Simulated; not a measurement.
Rock-salt LiBr was calculated with r²SCAN (plane waves, PAW).

Settings: plane-wave cutoff 560 eV, 10×10×10 k mesh, Fermi–Dirac smearing 0.01 eV, scalar-relativistic PAW data made under PBE.

Computed at the level's own relaxed cell.

**Question.** What does this level give for the band gap, equilibrium lattice constant a and bulk modulus?

**Answer.** 
- band gap = 5.88 eV (on the SCF k mesh)
- equilibrium lattice constant a = 5.480 Å
- bulk modulus = 27.9 GPa

Measured, for comparison: band gap 7.6 eV (temperature not stated, no zero-point or thermal correction; as tabulated in Abedi et al. (2022), arXiv:2211.14644); lattice constant a 5.459 Å (low temperature, zero-point motion not removed; as tabulated in Doll and Stoll (1998), arXiv:cond-mat/9801031); bulk modulus 26.3 GPa (4 K, zero-point motion not removed; as tabulated in Doll and Stoll (1998), arXiv:cond-mat/9801031). Computed (rounded) less measured: lattice constant a +0.4 %, bulk modulus +6 %.

Note: the bulk modulus is −V dP/dV from two relaxed cells at ±2 % in volume.

Spin–orbit coupling is not included.

The computed numbers hold no vibrational or temperature effects.
